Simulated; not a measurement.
# SiH₃+ (singlet): wave-function methods side by side at distance Si1–H3 = 4.924 Å, aug-cc-pVDZ

Aim: climb from Hartree-Fock through coupled cluster and multireference methods for SiH₃+ (singlet) at one geometry and basis, and see what each rung misses.

Program: an electronic-structure code, Gaussian basis. Level of theory: aug-cc-pVDZ, core rule «outside noble gas», up to 5 orbitals frozen. These are calculated values, not measurements.

To be run: UHF; CCSD(T) on RHF; CCSD(T) on UHF; BCCD(T) on RHF; CISD; CCSDT(Q) on RHF; CCSDT(Q) on UHF; CCSDTQ on RHF; CASSCF and MRCISD+Q, 2 electrons in 2 orbitals; CASSCF and NEVPT2, 2 electrons in 2 orbitals; CASSCF and MRCISD+Q, 6 electrons in 7 orbitals; CASSCF and NEVPT4(SD), 6 electrons in 7 orbitals; CASSCF and NEVPT2, 6 electrons in 7 orbitals; Full CI.

6 further runs of the same task are left out: 6 for a known fault of the program.

## Step 1: The geometry

The geometry derives from a PBE0/def2-TZVP stationary point (not a proven minimum). One bond is set to the value named and the two fragments are kept rigid.

4 atoms, charge 1, spin multiplicity 1.

Atoms are counted from 1 here; the program's logs count them from 0.

Bond lengths: Si1–H2 1.472 Å, Si1–H4 1.472 Å. Angles: H2–Si1–H4 120.0°.

As a file:

| atom | x (Å) | y (Å) | z (Å) |
| --- | --- | --- | --- |
| Si1 | 0.0569 | -0.0963 | 0.0002 |
| H2 | 1.5288 | -0.0821 | 0.0001 |
| H3 | -2.4462 | 4.1440 | -0.0095 |
| H4 | -0.6668 | -1.3782 | 0.0032 |

In the tables R marks a restricted determinant and U an unrestricted one; 'pair' is the active space of 2 electrons in 2 orbitals; 'valence' is the active space of 6 electrons in 7 orbitals; energies count from the table's Hartree-Fock row.

## Step 2: UHF

in.yaml

```yaml
crystal:
  periodic: [false, false, false]
  atoms:
    - {symbol: Si, position_ang: [0.056856, -0.096315, 0.000221]}
    - {symbol: H, position_ang: [1.528799, -0.082087, 0.000125]}
    - {symbol: H, position_ang: [-2.446246, 4.143988, -0.009497]}
    - {symbol: H, position_ang: [-0.666794, -1.378165, 0.003222]}
basis:
  gaussian: {orbitals: aug-cc-pVDZ}
total_charge: 1
magnetization: {spin_polarized: true, initial_magnetization: 0}
hamiltonian: {xc: hf}
output: {orbitals: {seedname: orbitals}}
```

The run is started by

```sh
$ dft run in.yaml --threads 1 --pin off --events-out ev --progress --plain --max-ram 4096MiB --backend cpu
```

Output:

```text
Functional definition: HF
  name "HF"
  cite "Fock, Z. Phys. 61, 126 (1930) doi:10.1007/BF01340294"
  parent pbe
  exchange = exact_x
  correlation = 0
626 factors; their error is unknown
mean field evaluation 1: about -7890.7851 eV, gradient 7.2e0 eV
mean field evaluation 2: about -7881.3565 eV, gradient 1.8e1 eV
mean field evaluation 4: about -7892.8946 eV, gradient 2.9e0 eV
mean field evaluation 8: about -7893.3181 eV, gradient 1.5e-1 eV
mean field evaluation 16: about -7893.3182 eV, gradient 4.5e-6 eV
mean field evaluation 32: about -7897.2405 eV, gradient 1.3e-1 eV
mean field -7897.53193724 eV, -290.2289455541 hartree, gradient 2.1e-5 eV, S^2 1.004821; 1 other end points of the search recorded, 0 dependent functions left out
reference -7897.53193724 eV, -290.2289455541 hartree; 8, 8 occupied and 46, 46 virtual orbitals, 626 factors
Total energy: -7897.53193724 eV, -290.2289455541 hartree
```

Wall time 0.36 s (1 thread of AMD EPYC 7R13, shared host).

From the report: ⟨S²⟩ of the determinant 1.005 (pure singlet: 0.00). The determinant is far from a pure spin state, so its energy mixes those of several spin states (harmless only where they are near-degenerate, as at dissociation).

The unrestricted solution breaks the spin symmetry, so the restricted determinant is unstable here.

## Step 3: CCSD(T) on RHF

in.yaml: that of step 2 with these lines changed.

```diff
@@ -10,4 +10,3 @@
 total_charge: 1
-magnetization: {spin_polarized: true, initial_magnetization: 0}
-hamiltonian: {xc: hf}
-output: {orbitals: {seedname: orbitals}}
+magnetization: {spin_polarized: false}
+correlation: {method: ccsd_t, electrons: outside_noble_gas}
```

The command is unchanged.

Output, cut to the lines that bear on the results:

```text
Functional definition: HF
  name "HF"
  cite "Fock, Z. Phys. 61, 126 (1930) doi:10.1007/BF01340294"
  parent pbe
[...]
529 factors; integrals over basis functions are off by at most 7.8e-4 eV
[...]
mean field -7893.31829339 eV, -290.0740969989 hartree, gradient 1.5e-6 eV, S^2 0.000000; 2 other end points of the search recorded, 0 dependent functions left out; unrestricted orbitals would lower it
determinant -7893.31829339 eV, -290.0740969989 hartree, with singles and doubles -7898.51314952 eV, -290.2650044404 hartree
determinant -7892.93281801 eV, -290.0599310399 hartree, with singles and doubles -7898.29635685 eV, -290.2570374567 hartree
determinant -7891.69006072 eV, -290.0142605518 hartree, with no singles and doubles
determinant -7893.31829339 eV, -290.0740969989 hartree, with singles and doubles -7899.49921274 eV, -290.3012415953 hartree
determinant -7892.93281801 eV, -290.0599310399 hartree, with singles and doubles -7899.47834968 eV, -290.3004748922 hartree
[...]
unrestricted determinant -7897.53204219 eV, -290.2289494111 hartree, S^2 1.0048
5 core orbitals not correlated: weight in the atoms' cores, before any rotation towards them, 1.000 or more for the frozen orbitals, at most 0.000 for the correlated occupied ones
reference -7893.31829339 eV, -290.0740969989 hartree; 3, 3 occupied and 46, 46 virtual orbitals, 529 factors
second order -4.70260342 eV of doubles, -0.00000000 eV of singles
cycle   1  -3.60231081 eV  change    -1.1e0 eV  update   1.6e-1
[...]
cycle  21  -6.18091473 eV  change   -3.7e-8 eV  update   3.2e-7
perturbative correction -0.68800787 eV, -0.0252838228 hartree
WARN: the results are in doubt because among natural orbitals full CI differs from the method by +0.143 eV
Total energy: -7900.18721599 eV, -290.3265252484 hartree
In doubt: among natural orbitals full CI differs from the method by +0.143 eV
```

Run time: 2.4 s. Hardware: 1 thread of AMD EPYC 7R13, shared host.

From the report: correlation -6.8689 eV; T1 0.164; largest double amplitude 1.03. Mind the lines of doubt at the end of the log.

## Step 4: CCSD(T) on UHF

in.yaml: that of step 3 with these lines changed.

```diff
@@ -10,3 +10,3 @@
 total_charge: 1
-magnetization: {spin_polarized: false}
+magnetization: {spin_polarized: true, initial_magnetization: 0}
 correlation: {method: ccsd_t, electrons: outside_noble_gas}
```

Same command.

Output, cut to the lines that bear on the results:

```text
Functional definition: HF
  name "HF"
  cite "Fock, Z. Phys. 61, 126 (1930) doi:10.1007/BF01340294"
  parent pbe
[...]
529 factors; integrals over basis functions are off by at most 7.8e-4 eV
[...]
mean field -7897.53204219 eV, -290.2289494111 hartree, gradient 1.2e-6 eV, S^2 1.004821; 6 other end points of the search recorded, 0 dependent functions left out
determinant -7897.53204219 eV, -290.2289494111 hartree, with singles and doubles -7899.83471243 eV, -290.3135709815 hartree
determinant -7895.35249001 eV, -290.1488523456 hartree, with singles and doubles -7897.90340410 eV, -290.2425967093 hartree
determinant -7893.31829339 eV, -290.0740969989 hartree, with singles and doubles -7898.53409687 eV, -290.2657742413 hartree
5 core orbitals not correlated: weight in the atoms' cores, before any rotation towards them, 1.000 or more for the frozen orbitals, at most 0.000 for the correlated occupied ones
reference -7897.53204219 eV, -290.2289494111 hartree; 3, 3 occupied and 46, 46 virtual orbitals, 529 factors
second order -1.71967908 eV of doubles, -0.00000000 eV of singles
cycle   1  -2.28660412 eV  change   -9.1e-2 eV  update   1.4e-2
[...]
cycle  13  -2.29540933 eV  change    5.7e-7 eV  update   3.1e-6
perturbative correction -0.03948223 eV, -0.0014509451 hartree
Total energy: -7899.86693375 eV, -290.3147550932 hartree
```

Run time: 2.8 s. Hardware: 1 thread of AMD EPYC 7R13, shared host.

From the report: ⟨S²⟩ of the determinant 1.005 (pure singlet: 0.00); correlation -2.3349 eV; T1 0.013; largest double amplitude 0.05. The determinant is far from a pure spin state, so its energy mixes those of several spin states (harmless only where they are near-degenerate, as at dissociation).

## Step 5: BCCD(T) on RHF

in.yaml: that of step 4 with these lines changed.

```diff
@@ -10,3 +10,3 @@
 total_charge: 1
-magnetization: {spin_polarized: true, initial_magnetization: 0}
-correlation: {method: ccsd_t, electrons: outside_noble_gas}
+magnetization: {spin_polarized: false}
+correlation: {method: bccd_t, electrons: outside_noble_gas}
```

Same command.

Output, cut to the lines that bear on the results:

```text
Functional definition: HF
  name "HF"
  cite "Fock, Z. Phys. 61, 126 (1930) doi:10.1007/BF01340294"
  parent pbe
[...]
529 factors; integrals over basis functions are off by at most 7.8e-4 eV
[...]
mean field -7893.31829339 eV, -290.0740969989 hartree, gradient 1.5e-6 eV, S^2 0.000000; 2 other end points of the search recorded, 0 dependent functions left out; unrestricted orbitals would lower it
determinant -7893.31829339 eV, -290.0740969989 hartree, with singles and doubles -7898.51314952 eV, -290.2650044404 hartree
determinant -7892.93281801 eV, -290.0599310399 hartree, with singles and doubles -7898.29635685 eV, -290.2570374567 hartree
determinant -7891.69006072 eV, -290.0142605518 hartree, with no singles and doubles
determinant -7893.31829339 eV, -290.0740969989 hartree, with singles and doubles -7899.49921274 eV, -290.3012415953 hartree
determinant -7892.93281801 eV, -290.0599310399 hartree, with singles and doubles -7899.47834968 eV, -290.3004748922 hartree
[...]
unrestricted determinant -7897.53204219 eV, -290.2289494111 hartree, S^2 1.0048
5 core orbitals not correlated: weight in the atoms' cores, before any rotation towards them, 1.000 or more for the frozen orbitals, at most 0.000 for the correlated occupied ones
reference -7893.31829339 eV, -290.0740969989 hartree; 3, 3 occupied and 46, 46 virtual orbitals, 529 factors
second order -4.70260342 eV of doubles, -0.00000000 eV of singles
cycle   1  -6.90461839 eV  change   -7.2e-1 eV  update   3.4e-1
[...]
cycle  17  -6.17922889 eV  change    7.2e-7 eV  update   4.7e-7
perturbative correction -0.49959534 eV, -0.0183597902 hartree
WARN: these amplitudes may be one of several solutions (largest doubles amplitude 0.86, level shift 8.33 eV)
Total energy: -7899.99711763 eV, -290.3195392624 hartree
```

It took 3.2 s on 1 thread of AMD EPYC 7R13, shared host.

From the report: correlation -6.6788 eV; largest double amplitude 0.86. The report flags that the cluster equations may have other roots.

## Step 6: CISD

in.yaml: that of step 5 with these lines changed.

```diff
@@ -10,3 +10,2 @@
 total_charge: 1
-magnetization: {spin_polarized: false}
-correlation: {method: bccd_t, electrons: outside_noble_gas}
+correlation: {active_space: {ras: {orbitals: [3, 0, 46], electrons: 6, max_holes: 2, max_particles: 2}, fixed_orbitals: true}}
```

Launched as before.

Output:

```text
Functional definition: HF
  name "HF"
  cite "Fock, Z. Phys. 61, 126 (1930) doi:10.1007/BF01340294"
  parent pbe
  exchange = exact_x
  correlation = 0
529 factors; integrals over basis functions are off by at most 7.8e-4 eV
mean field evaluation 1: about -7891.0767 eV, gradient 1.0e1 eV
mean field evaluation 2: about -7891.0763 eV, gradient 1.0e1 eV
mean field evaluation 4: about -7893.2368 eV, gradient 3.2e0 eV
mean field evaluation 8: about -7893.3181 eV, gradient 1.3e-1 eV
mean field -7893.31829339 eV, -290.0740969989 hartree, gradient 1.5e-6 eV, S^2 0.000000; 0 other end points of the search recorded, 0 dependent functions left out
reference -7893.31829339 eV, -290.0740969989 hartree; 8, 8 occupied and 46, 46 virtual orbitals, 529 factors
state -7898.61419195 eV, -290.2687176812 hartree
Total energy: -7898.61419195 eV, -290.2687176812 hartree
```

It took 0.91 s on 1 thread of AMD EPYC 7R13, shared host.

From the report: 7,609 determinants.

## Step 7: CCSDT(Q) on RHF

in.yaml: that of step 6 with these lines changed.

```diff
@@ -10,2 +10,3 @@
 total_charge: 1
-correlation: {active_space: {ras: {orbitals: [3, 0, 46], electrons: 6, max_holes: 2, max_particles: 2}, fixed_orbitals: true}}
+magnetization: {spin_polarized: false}
+correlation: {method: ccsdt_q, electrons: outside_noble_gas}
```

The command is unchanged.

Output, cut to the lines that bear on the results:

```text
Functional definition: HF
  name "HF"
  cite "Fock, Z. Phys. 61, 126 (1930) doi:10.1007/BF01340294"
  parent pbe
[...]
912 factors; integrals over basis functions are off by at most 1.5e-7 eV
[...]
mean field -7893.31830275 eV, -290.0740973429 hartree, gradient 1.5e-6 eV, S^2 0.000000; 2 other end points of the search recorded, 0 dependent functions left out; unrestricted orbitals would lower it
determinant -7893.31830275 eV, -290.0740973429 hartree, with singles and doubles -7898.51314933 eV, -290.2650044332 hartree
determinant -7892.93282763 eV, -290.0599313935 hartree, with singles and doubles -7898.29636089 eV, -290.2570376051 hartree
determinant -7891.69007213 eV, -290.0142609711 hartree, with no singles and doubles
determinant -7893.31830275 eV, -290.0740973429 hartree, with singles and doubles -7899.49922077 eV, -290.3012418904 hartree
determinant -7892.93282763 eV, -290.0599313935 hartree, with singles and doubles -7899.47834056 eV, -290.3004745569 hartree
[...]
unrestricted determinant -7897.53205325 eV, -290.2289498175 hartree, S^2 1.0048
5 core orbitals not correlated: weight in the atoms' cores, before any rotation towards them, 1.000 or more for the frozen orbitals, at most 0.000 for the correlated occupied ones
reference -7893.31830275 eV, -290.0740973429 hartree; 3, 3 occupied and 46, 46 virtual orbitals, 912 factors
second order -4.70261742 eV of doubles, -0.00000000 eV of singles
cycle   1  -3.60230783 eV  change    -1.1e0 eV  update   1.6e-1
[...]
cycle  28  -6.55218896 eV  change    1.8e-7 eV  update   3.8e-8
perturbative correction -0.02151726 eV, -0.0007907445 hartree
WARN: these amplitudes may be one of several solutions (largest doubles amplitude 1.13, level shift 8.33 eV)
Total energy: -7899.89200897 eV, -290.3156765906 hartree
```

Wall time 13 s (1 thread of AMD EPYC 7R13, shared host).

From the report: correlation -6.5737 eV; T1 0.179; largest double amplitude 1.13. The report flags that the cluster equations may have other roots.

## Step 8: CCSDT(Q) on UHF

in.yaml: that of step 7 with these lines changed.

```diff
@@ -10,3 +10,3 @@
 total_charge: 1
-magnetization: {spin_polarized: false}
+magnetization: {spin_polarized: true, initial_magnetization: 0}
 correlation: {method: ccsdt_q, electrons: outside_noble_gas}
```

The command is unchanged.

Output, cut to the lines that bear on the results:

```text
Functional definition: HF
  name "HF"
  cite "Fock, Z. Phys. 61, 126 (1930) doi:10.1007/BF01340294"
  parent pbe
[...]
912 factors; integrals over basis functions are off by at most 1.5e-7 eV
[...]
mean field -7897.53205325 eV, -290.2289498175 hartree, gradient 2.6e-6 eV, S^2 1.004821; 6 other end points of the search recorded, 0 dependent functions left out
determinant -7897.53205325 eV, -290.2289498175 hartree, with singles and doubles -7899.83472078 eV, -290.3135712885 hartree
determinant -7895.35250038 eV, -290.1488527267 hartree, with singles and doubles -7897.90341209 eV, -290.2425970030 hartree
determinant -7893.31830275 eV, -290.0740973429 hartree, with singles and doubles -7898.53410472 eV, -290.2657745298 hartree
5 core orbitals not correlated: weight in the atoms' cores, before any rotation towards them, 1.000 or more for the frozen orbitals, at most 0.000 for the correlated occupied ones
reference -7897.53205325 eV, -290.2289498175 hartree; 3, 3 occupied and 46, 46 virtual orbitals, 912 factors
second order -1.71968520 eV of doubles, -0.00000000 eV of singles
cycle   1  -2.11457769 eV  change   -3.9e-1 eV  update   5.2e-2
[...]
cycle  21  -2.34972553 eV  change   -1.6e-7 eV  update   7.4e-7
perturbative correction -0.00058227 eV, -0.0000213979 hartree
Total energy: -7899.88236105 eV, -290.3153220359 hartree
```

Run time: 24 s. Hardware: 1 thread of AMD EPYC 7R13, shared host; peak memory 0.36 GiB.

From the report: ⟨S²⟩ of the determinant 1.005 (pure singlet: 0.00); correlation -2.3503 eV; T1 0.014; largest double amplitude 0.05. The determinant is far from a pure spin state, so its energy mixes those of several spin states (harmless only where they are near-degenerate, as at dissociation).

## Step 9: CCSDTQ on RHF

in.yaml: that of step 8 with these lines changed.

```diff
@@ -10,3 +10,3 @@
 total_charge: 1
-magnetization: {spin_polarized: true, initial_magnetization: 0}
-correlation: {method: ccsdt_q, electrons: outside_noble_gas}
+magnetization: {spin_polarized: false}
+correlation: {method: ccsdtq, electrons: outside_noble_gas}
```

The run is started by

```sh
$ dft run in.yaml --threads 2 --pin off --events-out ev --progress --plain --max-ram 24576MiB --backend cuda --devices 0, --max-vram 18GiB
```

Output, cut to the lines that bear on the results:

```text
Functional definition: HF
  name "HF"
  cite "Fock, Z. Phys. 61, 126 (1930) doi:10.1007/BF01340294"
  parent pbe
[...]
912 factors; integrals over basis functions are off by at most 1.5e-7 eV
[...]
mean field -7893.31830275 eV, -290.0740973429 hartree, gradient 1.5e-6 eV, S^2 0.000000; 2 other end points of the search recorded, 0 dependent functions left out; unrestricted orbitals would lower it
determinant -7893.31830275 eV, -290.0740973429 hartree, with singles and doubles -7898.51314590 eV, -290.2650043073 hartree
determinant -7892.93282763 eV, -290.0599313935 hartree, with singles and doubles -7898.29635702 eV, -290.2570374630 hartree
determinant -7891.69007213 eV, -290.0142609711 hartree, with no singles and doubles
determinant -7893.31830275 eV, -290.0740973429 hartree, with singles and doubles -7899.49919384 eV, -290.3012409009 hartree
determinant -7892.93282763 eV, -290.0599313935 hartree, with singles and doubles -7899.47831485 eV, -290.3004736119 hartree
[...]
unrestricted determinant -7897.53205325 eV, -290.2289498174 hartree, S^2 1.0048
5 core orbitals not correlated: weight in the atoms' cores, before any rotation towards them, 1.000 or more for the frozen orbitals, at most 0.000 for the correlated occupied ones
reference -7893.31830275 eV, -290.0740973429 hartree; 3, 3 occupied and 46, 46 virtual orbitals, 912 factors
second order -4.70261742 eV of doubles, -0.00000000 eV of singles
cycle   1  -3.60230781 eV  change    -1.1e0 eV  update   1.6e-1
[...]
cycle  29  -6.56467775 eV  change   -2.4e-7 eV  update   5.3e-8
WARN: these amplitudes may be one of several solutions (largest doubles amplitude 1.14, level shift 8.33 eV)
Total energy: -7899.88298050 eV, -290.3153448005 hartree
```

Run time: 13 s. Hardware: 1 × H100 (card shared with other runs) with 2 threads of AMD EPYC 7R13, shared host; peak host memory 0.81 GiB.

From the report: correlation -6.5647 eV; T1 0.180; largest double amplitude 1.14. The report flags that the cluster equations may have other roots.

## Step 10: CASSCF and MRCISD+Q, 2 electrons in 2 orbitals

in.yaml: that of step 9 with these lines changed.

```diff
@@ -10,3 +10,2 @@
 total_charge: 1
-magnetization: {spin_polarized: false}
-correlation: {method: ccsdtq, electrons: outside_noble_gas}
+correlation: {method: fic_mrcisd_q, electrons: outside_noble_gas, active_space: {window: {electrons: 2, orbitals: 2}}}
```

Launched as before.

Output, cut to the lines that bear on the results:

```text
Functional definition: HF
  name "HF"
  cite "Fock, Z. Phys. 61, 126 (1930) doi:10.1007/BF01340294"
  parent pbe
[...]
529 factors; integrals over basis functions are off by at most 7.8e-4 eV
[...]
mean field -7893.31829339 eV, -290.0740969989 hartree, gradient 1.5e-6 eV, S^2 0.000000; 0 other end points of the search recorded, 0 dependent functions left out; unrestricted orbitals would lower it
reference -7893.31829339 eV, -290.0740969989 hartree; 8, 8 occupied and 46, 46 virtual orbitals, 529 factors
state -7897.48946471 eV, -290.2273847175 hartree
contracted CI cycle   1: correlation 0.00000000 eV, 0.0000000000 hartree, residual 1.10e1 eV
contracted CI cycle   2: correlation -2.20731377 eV, -0.0811172849 hartree, residual 1.73e0 eV
contracted CI cycle   3: correlation -2.27402759 eV, -0.0835689724 hartree, residual 4.82e-1 eV
contracted CI cycle   4: correlation -2.28038843 eV, -0.0838027289 hartree, residual 1.80e-1 eV
contracted CI cycle   5: correlation -2.28109952 eV, -0.0838288611 hartree, residual 5.76e-2 eV
contracted CI cycle   6: correlation -2.28117000 eV, -0.0838314513 hartree, residual 1.82e-2 eV
contracted CI cycle   7: correlation -2.28117680 eV, -0.0838317012 hartree, residual 4.80e-3 eV
contracted CI cycle   8: correlation -2.28117733 eV, -0.0838317206 hartree, residual 1.58e-3 eV
contracted CI cycle   9: correlation -2.28117738 eV, -0.0838317225 hartree, residual 4.72e-4 eV
state -7897.48946471 eV, -290.2273847175 hartree; corrected -7899.90172066 eV, -290.3160334884 hartree
Total energy: -7899.90172066 eV, -290.3160334884 hartree
```

Run time: 4.7 s. Hardware: 1 × H100 (card shared with other runs) with 2 threads of AMD EPYC 7R13, shared host; peak host memory 0.78 GiB.

From the report: 4 determinants; active occupations 1.04, 0.96.

## Step 11: CASSCF and NEVPT2, 2 electrons in 2 orbitals

in.yaml: that of step 10 with these lines changed.

```diff
@@ -10,2 +10,2 @@
 total_charge: 1
-correlation: {method: fic_mrcisd_q, electrons: outside_noble_gas, active_space: {window: {electrons: 2, orbitals: 2}}}
+correlation: {method: sc_nevpt2, electrons: outside_noble_gas, active_space: {window: {electrons: 2, orbitals: 2}}}
```

The run is started by

```sh
$ dft run in.yaml --threads 1 --pin off --events-out ev --progress --plain --max-ram 4096MiB --backend cpu
```

Output:

```text
Functional definition: HF
  name "HF"
  cite "Fock, Z. Phys. 61, 126 (1930) doi:10.1007/BF01340294"
  parent pbe
  exchange = exact_x
  correlation = 0
529 factors; integrals over basis functions are off by at most 7.8e-4 eV
mean field evaluation 1: about -7891.0767 eV, gradient 1.0e1 eV
mean field evaluation 2: about -7891.0763 eV, gradient 1.0e1 eV
mean field evaluation 4: about -7893.2368 eV, gradient 3.2e0 eV
mean field evaluation 8: about -7893.3181 eV, gradient 1.3e-1 eV
mean field -7893.31829339 eV, -290.0740969989 hartree, gradient 1.5e-6 eV, S^2 0.000000; 0 other end points of the search recorded, 0 dependent functions left out; unrestricted orbitals would lower it
reference -7893.31829339 eV, -290.0740969989 hartree; 8, 8 occupied and 46, 46 virtual orbitals, 529 factors
state -7897.48946471 eV, -290.2273847175 hartree
state -7897.48946471 eV, -290.2273847175 hartree; corrected -7899.24296292 eV, -290.2918245883 hartree
Total energy: -7899.24296292 eV, -290.2918245883 hartree
```

It took 0.55 s on 1 thread of AMD EPYC 7R13, shared host.

From the report: 4 determinants; active occupations 1.04, 0.96.

(Part 1 of 2 ends here.)
